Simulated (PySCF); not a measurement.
# C5H8 (spiropentane): B3LYP/cc-pVDZ

What is the energy change on altering one bond length of C5H8 (spiropentane) at B3LYP/cc-pVDZ? The job is set up through a Python script.

The results are computed with PySCF 2.14.0.

### Step 1. The molecule

The species is C5H8 (13 atoms), meant as a singlet with charge 0. As SMILES, `C1CC12CC2`. The shape is that of a GFN2-xTB optimisation.

Bond lengths: C1–C2 1.514 Å, C1–C3 1.478 Å, C2–C3 1.478 Å, C3–C4 1.478 Å, C3–C5 1.478 Å, C4–C5 1.514 Å, C1–H6 1.081 Å, C1–H7 1.081 Å, C2–H8 1.081 Å, C2–H9 1.081 Å, C4–H10 1.081 Å, C4–H11 1.081 Å, C5–H12 1.081 Å, C5–H13 1.081 Å. Some angles: C1–C2–C3 59.2°, C2–C1–C3 59.2°, C1–C3–C2 61.6°, C1–C3–C4 137.6°, C1–C3–C5 137.6°, C2–C3–C4 137.5°, C2–C3–C5 137.5°, C4–C3–C5 61.6°, C3–C4–C5 59.2°, C3–C5–C4 59.2°.

### Step 2. The energy at B3LYP/cc-pVDZ

File input.py:

```python
from pyscf import gto, dft

mol = gto.Mole()
mol.atom = '''
C     -1.197519     0.534320     2.467094
C     -1.931073    -1.778761     0.951572
C      0.000718     0.001002     0.000926
C      2.585164    -0.133188    -1.050102
C      0.544298     1.378158    -2.367751
H     -0.101648     0.263371     4.169189
H     -2.540264     2.067984     2.592496
H     -3.767547    -1.800985     0.058355
H     -1.329895    -3.607525     1.632478
H      3.200856    -1.877311    -1.915804
H      4.082281     0.886508    -0.107147
H     -0.212046     0.650538    -4.119830
H      0.666695     3.415888    -2.311475
'''
mol.unit = 'bohr'
mol.basis = 'cc-pvdz'
mol.verbose = 3
mol.spin = 0
mol.max_memory = 1860
mol.build()

mf = dft.RKS(mol, xc='b3lyp')
mf.grids.level = 5
mf.conv_tol = 1e-10
mf.kernel()
if not mf.converged:
    mf = mf.newton().run(mf.mo_coeff, mf.mo_occ)

energy = mf.e_tot
print('E(%s) = %.9f' % ('B3LYP', energy))
```

Command:

```sh
OMP_NUM_THREADS=1 python input.py
```

The log of the run:

```text
converged SCF energy = -195.275931727997
E(B3LYP) = -195.275931728
```

Run time: 44 s. Hardware: 1 thread of Intel Xeon at 2.70GHz, shared host; peak memory 0.59 GiB.

### Step 3. The distorted shape, same level

File start.xyz:

```xyz
13
C5H8
C     -0.147793     0.288630     1.541864
C     -0.535973    -0.935400     0.739884
C      0.486287     0.006410     0.236824
C      1.853917    -0.064600    -0.319356
C      0.773937     0.735170    -1.016626
H      0.432117     0.145250     2.442574
H     -0.858343     1.100210     1.608224
H     -1.993700    -0.953040     0.030880
H     -0.217843    -1.903140     1.100204
H      2.179727    -0.987550    -0.777466
H      2.646157     0.475000     0.179634
H      0.373697     0.350130    -1.943786
H      0.838707     1.813490    -0.986846
```

File calc.py:

```python
from pyscf import gto, dft

molecule = gto.M(
    atom='start.xyz',
    max_memory=1860,
    spin=0,
    basis='cc-pvdz',
    verbose=4,
)

ks = dft.RKS(molecule, xc='b3lyp')
ks.conv_tol = 1e-10
ks.grids.level = 5
ks.kernel()
if not ks.converged:
    ks = ks.newton().run(ks.mo_coeff, ks.mo_occ)

etot = ks.e_tot
print('E(%s) = %.9f' % ('B3LYP', etot))
```

Command:

```sh
OMP_NUM_THREADS=1 python calc.py
```

The log of the run:

```text
PySCF version 2.14.0

[INPUT] num. atoms = 13
[INPUT] num. electrons = 38
[INPUT] charge = 0
[INPUT] spin (= nelec alpha-beta = 2S) = 0
[INPUT] symmetry False subgroup None
[INPUT] Mole.unit = angstrom
[INPUT] Symbol           X                Y                Z      unit          X                Y                Z       unit  Magmom
[INPUT]  1 C     -0.147793000000   0.288630000000   1.541864000000 AA   -0.279288293128   0.545431651333   2.913700681326 Bohr   0.0
[INPUT]  2 C     -0.535973000000  -0.935400000000   0.739884000000 AA   -1.012842180162  -1.767649816918   1.398178123948 Bohr   0.0
[INPUT]  3 C      0.486287000000   0.006410000000   0.236824000000 AA    0.918949247936   0.012113144458   0.447532499724 Bohr   0.0
[INPUT]  4 C      1.853917000000  -0.064600000000  -0.319356000000 AA    3.503395387675  -0.122076307647  -0.603495376237 Bohr   0.0
[INPUT]  5 C      0.773937000000   0.735170000000  -1.016626000000 AA    1.462528967668   1.389269954996  -1.921144711112 Bohr   0.0
[INPUT]  6 H      0.432117000000   0.145250000000   2.442574000000 AA    0.816582783769   0.274482719593   4.615795898983 Bohr   0.0
[INPUT]  7 H     -0.858343000000   1.100210000000   1.608224000000 AA   -1.622033190938   2.079095579508   3.039102906953 Bohr   0.0
[INPUT]  8 H     -1.993700000000  -0.953040000000   0.030880000000 AA   -3.767546974545  -1.800984585755   0.058354742727 Bohr   0.0
[INPUT]  9 H     -0.217843000000  -1.903140000000   1.100204000000 AA   -0.411663608154  -3.596413376705   2.079084241151 Bohr   0.0
[INPUT] 10 H      2.179727000000  -0.987550000000  -0.777466000000 AA    4.119087056320  -1.866199034314  -1.469197811161 Bohr   0.0
[INPUT] 11 H      2.646157000000   0.475000000000   0.179634000000 AA    5.000512012601   0.897619909168   0.339459062660 Bohr   0.0
[INPUT] 12 H      0.373697000000   0.350130000000  -1.943786000000 AA    0.706184983572   0.661649807994  -3.673223184764 Bohr   0.0
[INPUT] 13 H      0.838707000000   1.813490000000  -0.986846000000 AA    1.584926528756   3.426999429637  -1.864868667123 Bohr   0.0

nuclear repulsion = 169.225444927463
number of shells = 49
number of NR pGTOs = 186
number of NR cGTOs = 110
basis = cc-pvdz
ecp = {}

******** <class 'pyscf.dft.rks.RKS'> ********
method = RKS
initial guess = minao
damping factor = 0
level_shift factor = 0
DIIS = <class 'pyscf.scf.diis.CDIIS'>
diis_start_cycle = 1
diis_space = 8
diis_damp = 0
SCF conv_tol = 1e-10
SCF conv_tol_grad = None
SCF max_cycles = 50
direct_scf = True
direct_scf_tol = 1e-13
XC library pyscf.dft.libxc version 7.0.0
    S. Lehtola, C. Steigemann, M. J.T. Oliveira, and M. A.L. Marques.,  SoftwareX 7, 1–5 (2018)
XC functionals = b3lyp
    P. J. Stephens, F. J. Devlin, C. F. Chabalowski, and M. J. Frisch.,  J. Phys. Chem. 98, 11623 (1994)
radial grids:
    Treutler-Ahlrichs [JCP 102, 346 (1995); DOI:10.1063/1.469408] (M4) radial grids

becke partition: Becke, JCP 88, 2547 (1988); DOI:10.1063/1.454033
pruning grids: <function nwchem_prune>
grids dens level: 5
symmetrized grids: False
atomic radii adjust function: <function treutler_atomic_radii_adjust>
small_rho_cutoff = 0
Set gradient conv threshold to 1e-05
Initial guess from minao.
tot grids = 403216
init E= -195.867304188997
  HOMO = -0.309887402348309  LUMO = -0.0650894375492399  gap/eV = 6.66129
cycle= 1 E= -195.163340264535  delta_E= 0.704  |g|= 0.361  |ddm|= 3.36
  HOMO = -0.205506131510994  LUMO = 0.0102507288330962  gap/eV = 5.87104
cycle= 2 E= -195.136118348043  delta_E= 0.0272  |g|= 0.478  |ddm|= 0.875
  HOMO = -0.27561264530306  LUMO = -0.00959417258934625  gap/eV = 7.23873
cycle= 3 E= -195.204080322736  delta_E= -0.068  |g|= 0.0517  |ddm|= 0.516
  HOMO = -0.274581661574107  LUMO = -0.00694686763604402  gap/eV = 7.28271
cycle= 4 E= -195.204571065619  delta_E= -0.000491  |g|= 0.0276  |ddm|= 0.0626
  HOMO = -0.275593494574705  LUMO = -0.00860306694788715  gap/eV = 7.26518
cycle= 5 E= -195.204759497102  delta_E= -0.000188  |g|= 0.00474  |ddm|= 0.0249
  HOMO = -0.275529936576426  LUMO = -0.00808799758175782  gap/eV = 7.27747
cycle= 6 E= -195.20476434644  delta_E= -4.85e-06  |g|= 0.00207  |ddm|= 0.00576
  HOMO = -0.275499162095893  LUMO = -0.0081425392898149  gap/eV = 7.27514
cycle= 7 E= -195.204765426109  delta_E= -1.08e-06  |g|= 0.000182  |ddm|= 0.00172
  HOMO = -0.275498660666905  LUMO = -0.00814645606161069  gap/eV = 7.27502
cycle= 8 E= -195.20476543582  delta_E= -9.71e-09  |g|= 3.32e-05  |ddm|= 0.000276
  HOMO = -0.275496085899471  LUMO = -0.00814235386420714  gap/eV = 7.27507
cycle= 9 E= -195.204765436145  delta_E= -3.25e-10  |g|= 7.47e-06  |ddm|= 5.47e-05
  HOMO = -0.275496096441824  LUMO = -0.00814296484981547  gap/eV = 7.27505
cycle= 10 E= -195.204765436158  delta_E= -1.34e-11  |g|= 3.56e-06  |ddm|= 1.07e-05
  HOMO = -0.275496122612471  LUMO = -0.00814278012285508  gap/eV = 7.27506
Extra cycle  E= -195.204765436155  delta_E= 3.07e-12  |g|= 4.91e-06  |ddm|= 7.25e-06
converged SCF energy = -195.204765436155
E(B3LYP) = -195.204765436
```

Run time: 40 s. Hardware: 1 thread of Intel Xeon at 2.70GHz, shared host; peak memory 0.59 GiB.

### Step 4. Summary of results

At B3LYP/cc-pVDZ:

| quantity | value |
| --- | --- |
| first shape: total energy | -195.27593 Eh |
| first shape: dipole moment | 0.00 D |
| first shape: HOMO energy | -7.48 eV |
| first shape: LUMO energy | 2.09 eV |
| first shape: HOMO–LUMO gap | 9.57 eV |
| distorted shape: total energy | -195.20477 Eh |
| distorted shape: dipole moment | 0.74 D |
| distorted shape: HOMO energy | -7.50 eV |
| distorted shape: LUMO energy | -0.22 eV |
| distorted shape: HOMO–LUMO gap | 7.28 eV |
| energy change with the C2–H8 bond stretched from 1.081 to 1.621 Å | 1.937 eV |

In words: With the C2–H8 bond stretched from 1.081 to 1.621 Å the energy rises by 1.94 eV (45 kcal/mol). The first shape isn't relaxed at this level, so the change isn't measured from a minimum. Mulliken charges (distorted shape) run from -0.12 on C3 to +0.05 on C1; they depend strongly on the basis.
